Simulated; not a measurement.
Relaxed-ion elastic tensor of Ge (diamond, Fd-3m) in GPa (Voigt order), PBEsol in a plane-wave PAW code; density 5.28 g/cm³, 22.86 Å³ per atom.

```
 114  43.8  43.8   0.0   0.0   0.0
43.8   114  43.8   0.0   0.0   0.0
43.8  43.8   114   0.0   0.0   0.0
 0.0   0.0   0.0  57.9   0.0   0.0
 0.0   0.0   0.0   0.0  57.9   0.0
 0.0   0.0   0.0   0.0   0.0  57.9
```

### Question
Is the crystal mechanically stable?

### Answer
Yes: the smallest eigenvalue of C is 57.9 GPa.

### Question
Work out the Voigt, Reuss and Hill averages.

### Answer
K_V = 67.3, K_R = 67.3, K_H = 67.3; G_V = 48.8, G_R = 46.0, G_H = 47.4 GPa.

### Question
Give Young's modulus, Poisson's ratio, Pugh's ratio and the universal anisotropy index.

### Answer
E = 9KG/(3K + G) = 115 GPa; ν = 0.21; K/G = 1.42 (brittle by the Pugh limit of 1.75); A_U = 5G_V/G_R + K_V/K_R − 6 = 0.31.

### Question
Estimate the sound speeds and the Debye temperature.

### Answer
v_l = √((K + 4G/3)/ρ) = 4970 m/s, v_t = √(G/ρ) = 3000 m/s, mean 3310 m/s; Θ = (h/k)(3n/4πV)^(1/3) v_m = 348 K.

### Question
Give the Zener ratio and Young's modulus along [100], [110] and [111].

### Answer
A = 2C44/(C11 − C12) = 1.65; 1/E = S11 − 2(S11 − S12 − S44/2)Γ with Γ = 0, 1/4, 1/3 gives 89.8, 120, 135 GPa.

Symmetry was held in the PBEsol relaxation. The measured gap is 0.79 eV (static lattice; measured zero-point renormalisation of 52 meV added back; as given in Anna Miglio, Véronique Brousseau-Couture, Emile Godbout et al., npj Computational Materials (2020), arXiv:2011.12765), which this level misses. As this level gives no gap, shear constants depend on the k-mesh and smearing (Fermi–Dirac, 0.1 eV here).

Potentials: the later of the program's two PAW sets.
